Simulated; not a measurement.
# CHSi (doublet): B3LYP, wB97M-V over a scan of the distance Si1–C2, cc-pVDZ, part 2 of 3

Gaussian basis; cc-pVDZ, all electrons in the functionals. The steps go on from the part before.

## (14) wB97M-V, 1.536 Å

in.yaml

```yaml
crystal:
  periodic: [false, false, false]
  atoms:
    - {symbol: Si, position_ang: [0.000000, 0.000000, 1.383808]}
    - {symbol: C, position_ang: [0.000000, 0.000000, -0.152192]}
    - {symbol: H, position_ang: [0.000000, 0.000000, -1.231615]}
basis:
  gaussian: {orbitals: cc-pVDZ}
magnetization: {spin_polarized: true, initial_magnetization: 1}
hamiltonian: {xc: {name: wB97M-V}}
output: {forces: true, orbitals: {seedname: orbitals}}
```

The run is started by

```sh
> dft run in.yaml --threads 1 --pin off --events-out ev --progress --plain --max-ram 2393MiB
```

Standard output:

```text
Functional definition: wB97M-V
  name "wB97M-V"
  cite "Mardirossian & Head-Gordon, J. Chem. Phys. 144, 214110 (2016) doi:10.1063/1.4952647"
  cite "Becke, J. Chem. Phys. 107, 8554 (1997) doi:10.1063/1.475007"
  cite "Vydrov & Van Voorhis, J. Chem. Phys. 133, 244103 (2010) doi:10.1063/1.3521275"
  # Of w^i u^j: cxij and so on, Table III.
  parameter omega = 0.3/bohr
  parameter cx = 0.15
  parameter cx01 = 1.007
  parameter cx10 = 0.259
  parameter css00 = 0.443
  parameter css04 = -1.437
  parameter css10 = -4.535
  parameter css20 = -3.390
  parameter css43 = 4.278
  parameter cos00 = 1.000
  parameter cos10 = 1.358
  parameter cos20 = 2.924
  parameter cos21 = -8.812
  parameter cos60 = -1.390
  parameter cos61 = 9.142
  parameter b = 6.0
  parameter c = 0.01
  gx(w, u) = 1 - cx + cx01*u + cx10*w
  gss(w, u) = css00 + css04*u^4 + css10*w + css20*w^2 + css43*w^4*u^3
  gos(w, u) = cos00 + cos10*w + (cos20 + cos21*u)*w^2 + (cos60 + cos61*u)*w^6
  exchange = spin_sum(e_x_unif_sr(omega)*gx(b97_w, b97_u_x)) + cx*exact_x_sr(omega) + exact_x_lr(omega)
  correlation = spin_sum(e_c_pw_mod_same_spin*gss(b97_w, b97_u_same))
      + integral(e_c_pw_mod_opposite_spin*gos(b97_w_opposite, b97_u_opposite)) + vv10(b, c)
362 factors; integrals over basis functions are off by at most 1.1e-3 eV
122 factors; integrals over basis functions are off by at most 1.0e-5 eV
mean field evaluation 1: about -8916.5826 eV, gradient 3.5e1 eV
mean field evaluation 2: about -8904.2100 eV, gradient 5.4e1 eV
mean field evaluation 4: about -8923.8237 eV, gradient 8.6e-1 eV
mean field evaluation 8: about -8923.8839 eV, gradient 1.6e-1 eV
mean field evaluation 16: about -8923.8868 eV, gradient 9.3e-5 eV
mean field evaluation 32: about -8925.2113 eV, gradient 1.2e-1 eV
mean field -8925.21150022 eV, -327.9954729076 hartree, gradient 9.4e-6 eV, S^2 0.754178; 4 other end points of the search recorded, 0 dependent functions left out
the calculation of the forces begins
reference -8925.21152848 eV, -327.9954739461 hartree; 11, 10 occupied and 26, 27 virtual orbitals, 362 factors
Total energy: -8925.21152848 eV, -327.9954739461 hartree
Atom 0 at     0.000000     0.000000     1.383808 Å, force     0.000000    -0.000000     8.522200 eV/Å
Atom 1 at     0.000000     0.000000    -0.152192 Å, force    -0.000000     0.000000    -8.265077 eV/Å
Atom 2 at     0.000000     0.000000    -1.231615 Å, force    -0.000000     0.000000    -0.257123 eV/Å
Dipole moment:    -0.000000     0.000000    -0.116183 e Å
```

It took 16 s on 1 thread of Arm Neoverse N1, shared host.

From the report: ⟨S²⟩ of the determinant 0.754 (pure doublet: 0.75).

## (15) wB97M-V, 1.683 Å

in.yaml

```yaml
crystal:
  periodic: [false, false, false]
  atoms:
    - {symbol: Si, position_ang: [0.000000, 0.000000, 1.481442]}
    - {symbol: C, position_ang: [0.000000, 0.000000, -0.201009]}
    - {symbol: H, position_ang: [0.000000, 0.000000, -1.280432]}
basis:
  gaussian: {orbitals: cc-pVDZ}
magnetization: {spin_polarized: true, initial_magnetization: 1}
hamiltonian: {xc: {name: wB97M-V}}
output: {forces: true, orbitals: {seedname: orbitals}}
```

Launched as before.

Standard output:

```text
Functional definition: wB97M-V
  name "wB97M-V"
  cite "Mardirossian & Head-Gordon, J. Chem. Phys. 144, 214110 (2016) doi:10.1063/1.4952647"
  cite "Becke, J. Chem. Phys. 107, 8554 (1997) doi:10.1063/1.475007"
  cite "Vydrov & Van Voorhis, J. Chem. Phys. 133, 244103 (2010) doi:10.1063/1.3521275"
  # Of w^i u^j: cxij and so on, Table III.
  parameter omega = 0.3/bohr
  parameter cx = 0.15
  parameter cx01 = 1.007
  parameter cx10 = 0.259
  parameter css00 = 0.443
  parameter css04 = -1.437
  parameter css10 = -4.535
  parameter css20 = -3.390
  parameter css43 = 4.278
  parameter cos00 = 1.000
  parameter cos10 = 1.358
  parameter cos20 = 2.924
  parameter cos21 = -8.812
  parameter cos60 = -1.390
  parameter cos61 = 9.142
  parameter b = 6.0
  parameter c = 0.01
  gx(w, u) = 1 - cx + cx01*u + cx10*w
  gss(w, u) = css00 + css04*u^4 + css10*w + css20*w^2 + css43*w^4*u^3
  gos(w, u) = cos00 + cos10*w + (cos20 + cos21*u)*w^2 + (cos60 + cos61*u)*w^6
  exchange = spin_sum(e_x_unif_sr(omega)*gx(b97_w, b97_u_x)) + cx*exact_x_sr(omega) + exact_x_lr(omega)
  correlation = spin_sum(e_c_pw_mod_same_spin*gss(b97_w, b97_u_same))
      + integral(e_c_pw_mod_opposite_spin*gos(b97_w_opposite, b97_u_opposite)) + vv10(b, c)
362 factors; integrals over basis functions are off by at most 9.4e-4 eV
122 factors; integrals over basis functions are off by at most 1.6e-5 eV
mean field evaluation 1: about -8923.3987 eV, gradient 2.0e1 eV
mean field evaluation 2: about -8922.7097 eV, gradient 2.2e1 eV
mean field evaluation 4: about -8925.7648 eV, gradient 3.2e-1 eV
mean field evaluation 8: about -8925.8001 eV, gradient 3.3e-2 eV
mean field evaluation 16: about -8925.8002 eV, gradient 2.5e-4 eV
mean field -8925.80015165 eV, -328.0171054487 hartree, gradient 3.7e-5 eV, S^2 0.757686; 0 other end points of the search recorded, 0 dependent functions left out
the calculation of the forces begins
reference -8925.80018006 eV, -328.0171064924 hartree; 11, 10 occupied and 26, 27 virtual orbitals, 362 factors
Total energy: -8925.80018006 eV, -328.0171064924 hartree
Atom 0 at     0.000000     0.000000     1.481442 Å, force     0.000000    -0.000000     0.380028 eV/Å
Atom 1 at     0.000000     0.000000    -0.201009 Å, force    -0.000000     0.000000    -0.042557 eV/Å
Atom 2 at     0.000000     0.000000    -1.280432 Å, force     0.000000    -0.000000    -0.337472 eV/Å
Dipole moment:     0.000000     0.000000    -0.038052 e Å
```

It took 8 s on 1 thread of Arm Neoverse N1, shared host.

From the report: ⟨S²⟩ of the determinant 0.758 (pure doublet: 0.75).

## (16) wB97M-V, 1.888 Å

in.yaml

```yaml
crystal:
  periodic: [false, false, false]
  atoms:
    - {symbol: Si, position_ang: [0.000000, 0.000000, 1.618474]}
    - {symbol: C, position_ang: [0.000000, 0.000000, -0.269526]}
    - {symbol: H, position_ang: [0.000000, 0.000000, -1.348949]}
basis:
  gaussian: {orbitals: cc-pVDZ}
magnetization: {spin_polarized: true, initial_magnetization: 1}
hamiltonian: {xc: {name: wB97M-V}}
output: {orbitals: {seedname: orbitals}}
```

The command is unchanged.

Standard output, cut to the lines that bear on the results:

```text
Functional definition: wB97M-V
  name "wB97M-V"
  cite "Mardirossian & Head-Gordon, J. Chem. Phys. 144, 214110 (2016) doi:10.1063/1.4952647"
  cite "Becke, J. Chem. Phys. 107, 8554 (1997) doi:10.1063/1.475007"
  cite "Vydrov & Van Voorhis, J. Chem. Phys. 133, 244103 (2010) doi:10.1063/1.3521275"
  # Of w^i u^j: cxij and so on, Table III.
[...]
  gx(w, u) = 1 - cx + cx01*u + cx10*w
[...]
362 factors; integrals over basis functions are off by at most 6.7e-4 eV
122 factors; integrals over basis functions are off by at most 2.5e-5 eV
[...]
mean field -8925.26326593 eV, -327.9973752620 hartree, gradient 9.7e-6 eV, S^2 0.791543; 2 other end points of the search recorded, 0 dependent functions left out
reference -8925.26329444 eV, -327.9973763101 hartree; 11, 10 occupied and 26, 27 virtual orbitals, 362 factors
Total energy: -8925.26329444 eV, -327.9973763101 hartree
```

It took 9 s on 1 thread of Arm Neoverse N1, shared host.

From the report: ⟨S²⟩ of the determinant 0.792 (pure doublet: 0.75).

From 1.683 Å: +0.537 eV.

## (17) wB97M-V, 2.046 Å

in.yaml

```yaml
crystal:
  periodic: [false, false, false]
  atoms:
    - {symbol: Si, position_ang: [0.000000, 0.000000, 1.723808]}
    - {symbol: C, position_ang: [0.000000, 0.000000, -0.322192]}
    - {symbol: H, position_ang: [0.000000, 0.000000, -1.401615]}
basis:
  gaussian: {orbitals: cc-pVDZ}
magnetization: {spin_polarized: true, initial_magnetization: 1}
hamiltonian: {xc: {name: wB97M-V}}
output: {orbitals: {seedname: orbitals}}
```

Same command.

Standard output, cut to the lines that bear on the results:

```text
Functional definition: wB97M-V
  name "wB97M-V"
  cite "Mardirossian & Head-Gordon, J. Chem. Phys. 144, 214110 (2016) doi:10.1063/1.4952647"
  cite "Becke, J. Chem. Phys. 107, 8554 (1997) doi:10.1063/1.475007"
  cite "Vydrov & Van Voorhis, J. Chem. Phys. 133, 244103 (2010) doi:10.1063/1.3521275"
  # Of w^i u^j: cxij and so on, Table III.
[...]
  gx(w, u) = 1 - cx + cx01*u + cx10*w
[...]
362 factors; integrals over basis functions are off by at most 8.2e-4 eV
122 factors; integrals over basis functions are off by at most 2.8e-5 eV
[...]
mean field -8924.43986453 eV, -327.9671158190 hartree, gradient 5.3e-5 eV, S^2 1.038038; 2 other end points of the search recorded, 0 dependent functions left out
reference -8924.43989307 eV, -327.9671168678 hartree; 11, 10 occupied and 26, 27 virtual orbitals, 362 factors
Total energy: -8924.43989307 eV, -327.9671168678 hartree
```

It took 11 s on 1 thread of Arm Neoverse N1, shared host.

From the report: ⟨S²⟩ of the determinant 1.038 (pure doublet: 0.75).

From 1.683 Å: +1.360 eV.

## (18) wB97M-V, 2.320 Å

in.yaml

```yaml
crystal:
  periodic: [false, false, false]
  atoms:
    - {symbol: Si, position_ang: [0.000000, 0.000000, -1.906474]}
    - {symbol: C, position_ang: [0.000000, 0.000000, 0.413526]}
    - {symbol: H, position_ang: [0.000000, 0.000000, 1.492949]}
basis:
  gaussian: {orbitals: cc-pVDZ}
magnetization: {spin_polarized: true, initial_magnetization: 1}
hamiltonian: {xc: {name: wB97M-V}}
output: {forces: true, orbitals: {seedname: orbitals}}
```

Launched as before.

Standard output:

```text
Functional definition: wB97M-V
  name "wB97M-V"
  cite "Mardirossian & Head-Gordon, J. Chem. Phys. 144, 214110 (2016) doi:10.1063/1.4952647"
  cite "Becke, J. Chem. Phys. 107, 8554 (1997) doi:10.1063/1.475007"
  cite "Vydrov & Van Voorhis, J. Chem. Phys. 133, 244103 (2010) doi:10.1063/1.3521275"
  # Of w^i u^j: cxij and so on, Table III.
  parameter omega = 0.3/bohr
  parameter cx = 0.15
  parameter cx01 = 1.007
  parameter cx10 = 0.259
  parameter css00 = 0.443
  parameter css04 = -1.437
  parameter css10 = -4.535
  parameter css20 = -3.390
  parameter css43 = 4.278
  parameter cos00 = 1.000
  parameter cos10 = 1.358
  parameter cos20 = 2.924
  parameter cos21 = -8.812
  parameter cos60 = -1.390
  parameter cos61 = 9.142
  parameter b = 6.0
  parameter c = 0.01
  gx(w, u) = 1 - cx + cx01*u + cx10*w
  gss(w, u) = css00 + css04*u^4 + css10*w + css20*w^2 + css43*w^4*u^3
  gos(w, u) = cos00 + cos10*w + (cos20 + cos21*u)*w^2 + (cos60 + cos61*u)*w^6
  exchange = spin_sum(e_x_unif_sr(omega)*gx(b97_w, b97_u_x)) + cx*exact_x_sr(omega) + exact_x_lr(omega)
  correlation = spin_sum(e_c_pw_mod_same_spin*gss(b97_w, b97_u_same))
      + integral(e_c_pw_mod_opposite_spin*gos(b97_w_opposite, b97_u_opposite)) + vv10(b, c)
362 factors; integrals over basis functions are off by at most 9.3e-4 eV
122 factors; integrals over basis functions are off by at most 2.8e-5 eV
mean field evaluation 1: about -8915.7470 eV, gradient 2.9e1 eV
mean field evaluation 2: about -8891.7668 eV, gradient 5.7e1 eV
mean field evaluation 4: about -8922.5462 eV, gradient 1.7e0 eV
mean field evaluation 8: about -8922.5333 eV, gradient 8.0e-1 eV
mean field evaluation 16: about -8923.0937 eV, gradient 2.6e-5 eV
mean field evaluation 32: about -8922.6881 eV, gradient 2.6e-2 eV
mean field evaluation 64: about -8920.1261 eV, gradient 6.7e0 eV
mean field -8923.09369706 eV, -327.9176450768 hartree, gradient 2.6e-5 eV, S^2 1.463635; 2 other end points of the search recorded, 0 dependent functions left out
the calculation of the forces begins
reference -8923.09372588 eV, -327.9176461360 hartree; 11, 10 occupied and 26, 27 virtual orbitals, 362 factors
Total energy: -8923.09372588 eV, -327.9176461360 hartree
Atom 0 at     0.000000     0.000000    -1.906474 Å, force    -0.000000    -0.000000     4.527993 eV/Å
Atom 1 at     0.000000     0.000000     0.413526 Å, force     0.000000     0.000000    -5.304145 eV/Å
Atom 2 at     0.000000     0.000000     1.492949 Å, force    -0.000000    -0.000000     0.776152 eV/Å
Dipole moment:     0.000000     0.000000    -0.231010 e Å
```

Run time: 17 s. Hardware: 1 thread of Arm Neoverse N1, shared host.

From the report: ⟨S²⟩ of the determinant 1.464 (pure doublet: 0.75). The determinant is far from a pure spin state, so its energy mixes those of several spin states (harmless only where they are near-degenerate, as at dissociation).

From 1.683 Å: +2.706 eV.

## (19) wB97M-V, 2.663 Å

in.yaml

```yaml
crystal:
  periodic: [false, false, false]
  atoms:
    - {symbol: Si, position_ang: [0.000000, 0.000000, 2.135141]}
    - {symbol: C, position_ang: [0.000000, 0.000000, -0.527859]}
    - {symbol: H, position_ang: [0.000000, 0.000000, -1.607282]}
basis:
  gaussian: {orbitals: cc-pVDZ}
magnetization: {spin_polarized: true, initial_magnetization: 1}
hamiltonian: {xc: {name: wB97M-V}}
output: {forces: true, orbitals: {seedname: orbitals}}
```

Launched as before.

Standard output:

```text
Functional definition: wB97M-V
  name "wB97M-V"
  cite "Mardirossian & Head-Gordon, J. Chem. Phys. 144, 214110 (2016) doi:10.1063/1.4952647"
  cite "Becke, J. Chem. Phys. 107, 8554 (1997) doi:10.1063/1.475007"
  cite "Vydrov & Van Voorhis, J. Chem. Phys. 133, 244103 (2010) doi:10.1063/1.3521275"
  # Of w^i u^j: cxij and so on, Table III.
  parameter omega = 0.3/bohr
  parameter cx = 0.15
  parameter cx01 = 1.007
  parameter cx10 = 0.259
  parameter css00 = 0.443
  parameter css04 = -1.437
  parameter css10 = -4.535
  parameter css20 = -3.390
  parameter css43 = 4.278
  parameter cos00 = 1.000
  parameter cos10 = 1.358
  parameter cos20 = 2.924
  parameter cos21 = -8.812
  parameter cos60 = -1.390
  parameter cos61 = 9.142
  parameter b = 6.0
  parameter c = 0.01
  gx(w, u) = 1 - cx + cx01*u + cx10*w
  gss(w, u) = css00 + css04*u^4 + css10*w + css20*w^2 + css43*w^4*u^3
  gos(w, u) = cos00 + cos10*w + (cos20 + cos21*u)*w^2 + (cos60 + cos61*u)*w^6
  exchange = spin_sum(e_x_unif_sr(omega)*gx(b97_w, b97_u_x)) + cx*exact_x_sr(omega) + exact_x_lr(omega)
  correlation = spin_sum(e_c_pw_mod_same_spin*gss(b97_w, b97_u_same))
      + integral(e_c_pw_mod_opposite_spin*gos(b97_w_opposite, b97_u_opposite)) + vv10(b, c)
362 factors; integrals over basis functions are off by at most 7.6e-4 eV
122 factors; integrals over basis functions are off by at most 2.9e-5 eV
mean field evaluation 1: about -8908.8287 eV, gradient 3.4e1 eV
mean field evaluation 2: about -8859.5578 eV, gradient 6.7e1 eV
mean field evaluation 4: about -8920.5407 eV, gradient 2.9e0 eV
mean field evaluation 8: about -8920.5037 eV, gradient 4.7e0 eV
mean field evaluation 16: about -8921.6847 eV, gradient 1.0e-1 eV
mean field evaluation 32: about -8921.3373 eV, gradient 1.7e-1 eV
mean field evaluation 64: about -8921.6848 eV, gradient 2.9e-3 eV
mean field evaluation 96: about -8920.9400 eV, gradient 2.2e-1 eV
mean field -8921.68480234 eV, -327.8658691507 hartree, gradient 2.2e-5 eV, S^2 1.669038; 10 other end points of the search recorded, 0 dependent functions left out
the calculation of the forces begins
reference -8921.68483158 eV, -327.8658702253 hartree; 11, 10 occupied and 26, 27 virtual orbitals, 362 factors
Total energy: -8921.68483158 eV, -327.8658702253 hartree
Atom 0 at     0.000000     0.000000     2.135141 Å, force     0.000000     0.000000    -3.688648 eV/Å
Atom 1 at     0.000000     0.000000    -0.527859 Å, force    -0.000000    -0.000000     4.622559 eV/Å
Atom 2 at     0.000000     0.000000    -1.607282 Å, force    -0.000000     0.000000    -0.933912 eV/Å
Dipole moment:    -0.000000     0.000000     0.516124 e Å
```

It took 31 s on 1 thread of Arm Neoverse N1, shared host.

From the report: ⟨S²⟩ of the determinant 1.669 (pure doublet: 0.75). The determinant is far from a pure spin state, so its energy mixes those of several spin states (harmless only where they are near-degenerate, as at dissociation).

From 1.683 Å: +4.115 eV.

## (20) wB97M-V, 3.058 Å

in.yaml

```yaml
crystal:
  periodic: [false, false, false]
  atoms:
    - {symbol: Si, position_ang: [0.000000, 0.000000, 2.398474]}
    - {symbol: C, position_ang: [0.000000, 0.000000, -0.659526]}
    - {symbol: H, position_ang: [0.000000, 0.000000, -1.738949]}
basis:
  gaussian: {orbitals: cc-pVDZ}
magnetization: {spin_polarized: true, initial_magnetization: 1}
hamiltonian: {xc: {name: wB97M-V}}
output: {forces: true, orbitals: {seedname: orbitals}}
```

Launched as before.

Standard output:

```text
Functional definition: wB97M-V
  name "wB97M-V"
  cite "Mardirossian & Head-Gordon, J. Chem. Phys. 144, 214110 (2016) doi:10.1063/1.4952647"
  cite "Becke, J. Chem. Phys. 107, 8554 (1997) doi:10.1063/1.475007"
  cite "Vydrov & Van Voorhis, J. Chem. Phys. 133, 244103 (2010) doi:10.1063/1.3521275"
  # Of w^i u^j: cxij and so on, Table III.
  parameter omega = 0.3/bohr
  parameter cx = 0.15
  parameter cx01 = 1.007
  parameter cx10 = 0.259
  parameter css00 = 0.443
  parameter css04 = -1.437
  parameter css10 = -4.535
  parameter css20 = -3.390
  parameter css43 = 4.278
  parameter cos00 = 1.000
  parameter cos10 = 1.358
  parameter cos20 = 2.924
  parameter cos21 = -8.812
  parameter cos60 = -1.390
  parameter cos61 = 9.142
  parameter b = 6.0
  parameter c = 0.01
  gx(w, u) = 1 - cx + cx01*u + cx10*w
  gss(w, u) = css00 + css04*u^4 + css10*w + css20*w^2 + css43*w^4*u^3
  gos(w, u) = cos00 + cos10*w + (cos20 + cos21*u)*w^2 + (cos60 + cos61*u)*w^6
  exchange = spin_sum(e_x_unif_sr(omega)*gx(b97_w, b97_u_x)) + cx*exact_x_sr(omega) + exact_x_lr(omega)
  correlation = spin_sum(e_c_pw_mod_same_spin*gss(b97_w, b97_u_same))
      + integral(e_c_pw_mod_opposite_spin*gos(b97_w_opposite, b97_u_opposite)) + vv10(b, c)
362 factors; integrals over basis functions are off by at most 7.8e-4 eV
122 factors; integrals over basis functions are off by at most 3.1e-5 eV
mean field evaluation 1: about -8901.4709 eV, gradient 3.7e1 eV
mean field evaluation 2: about -8774.6344 eV, gradient 7.7e1 eV
mean field evaluation 4: about -8919.0320 eV, gradient 5.2e0 eV
mean field evaluation 8: about -8920.2112 eV, gradient 2.6e0 eV
mean field evaluation 16: about -8920.4671 eV, gradient 2.4e-1 eV
mean field evaluation 32: about -8918.2118 eV, gradient 1.6e1 eV
mean field evaluation 64: about -8920.4717 eV, gradient 5.5e-2 eV
mean field evaluation 96: about -8920.2322 eV, gradient 1.2e-5 eV
mean field -8920.66298984 eV, -327.8283182341 hartree, gradient 3.9e-5 eV, S^2 1.712550; 10 other end points of the search recorded, 0 dependent functions left out
the calculation of the forces begins
reference -8920.66301915 eV, -327.8283193112 hartree; 11, 10 occupied and 26, 27 virtual orbitals, 362 factors
Total energy: -8920.66301915 eV, -327.8283193112 hartree
Atom 0 at     0.000000     0.000000     2.398474 Å, force     0.000000     0.000000    -0.945590 eV/Å
Atom 1 at     0.000000     0.000000    -0.659526 Å, force    -0.000000    -0.000000     2.583086 eV/Å
Atom 2 at     0.000000     0.000000    -1.738949 Å, force    -0.000000     0.000000    -1.637496 eV/Å
Dipole moment:    -0.000000     0.000000    -0.399318 e Å
```

It took 33 s on 1 thread of Arm Neoverse N1, shared host.

From the report: ⟨S²⟩ of the determinant 1.713 (pure doublet: 0.75). The determinant is far from a pure spin state, so its energy mixes those of several spin states (harmless only where they are near-degenerate, as at dissociation).

From 1.683 Å: +5.137 eV.

## (21) wB97M-V, 3.680 Å

in.yaml

```yaml
crystal:
  periodic: [false, false, false]
  atoms:
    - {symbol: Si, position_ang: [0.000000, 0.000000, 2.813141]}
    - {symbol: C, position_ang: [0.000000, 0.000000, -0.866859]}
    - {symbol: H, position_ang: [0.000000, 0.000000, -1.946282]}
basis:
  gaussian: {orbitals: cc-pVDZ}
magnetization: {spin_polarized: true, initial_magnetization: 1}
hamiltonian: {xc: {name: wB97M-V}}
output: {orbitals: {seedname: orbitals}}
```

The command is unchanged.

Standard output, cut to the lines that bear on the results:

```text
Functional definition: wB97M-V
  name "wB97M-V"
  cite "Mardirossian & Head-Gordon, J. Chem. Phys. 144, 214110 (2016) doi:10.1063/1.4952647"
  cite "Becke, J. Chem. Phys. 107, 8554 (1997) doi:10.1063/1.475007"
  cite "Vydrov & Van Voorhis, J. Chem. Phys. 133, 244103 (2010) doi:10.1063/1.3521275"
  # Of w^i u^j: cxij and so on, Table III.
[...]
  gx(w, u) = 1 - cx + cx01*u + cx10*w
[...]
362 factors; integrals over basis functions are off by at most 7.9e-4 eV
122 factors; integrals over basis functions are off by at most 3.6e-5 eV
[...]
mean field -8920.34687350 eV, -327.8167011728 hartree, gradient 2.4e-6 eV, S^2 1.747909; 10 other end points of the search recorded, 0 dependent functions left out
reference -8920.34690439 eV, -327.8167023079 hartree; 11, 10 occupied and 26, 27 virtual orbitals, 362 factors
Total energy: -8920.34690439 eV, -327.8167023079 hartree
```

Run time: 53 s. Hardware: 1 thread of Arm Neoverse N1, shared host.

From the report: ⟨S²⟩ of the determinant 1.748 (pure doublet: 0.75). The determinant is far from a pure spin state, so its energy mixes those of several spin states (harmless only where they are near-degenerate, as at dissociation).

From 1.683 Å: +5.453 eV.

[end of part 2 of 3]
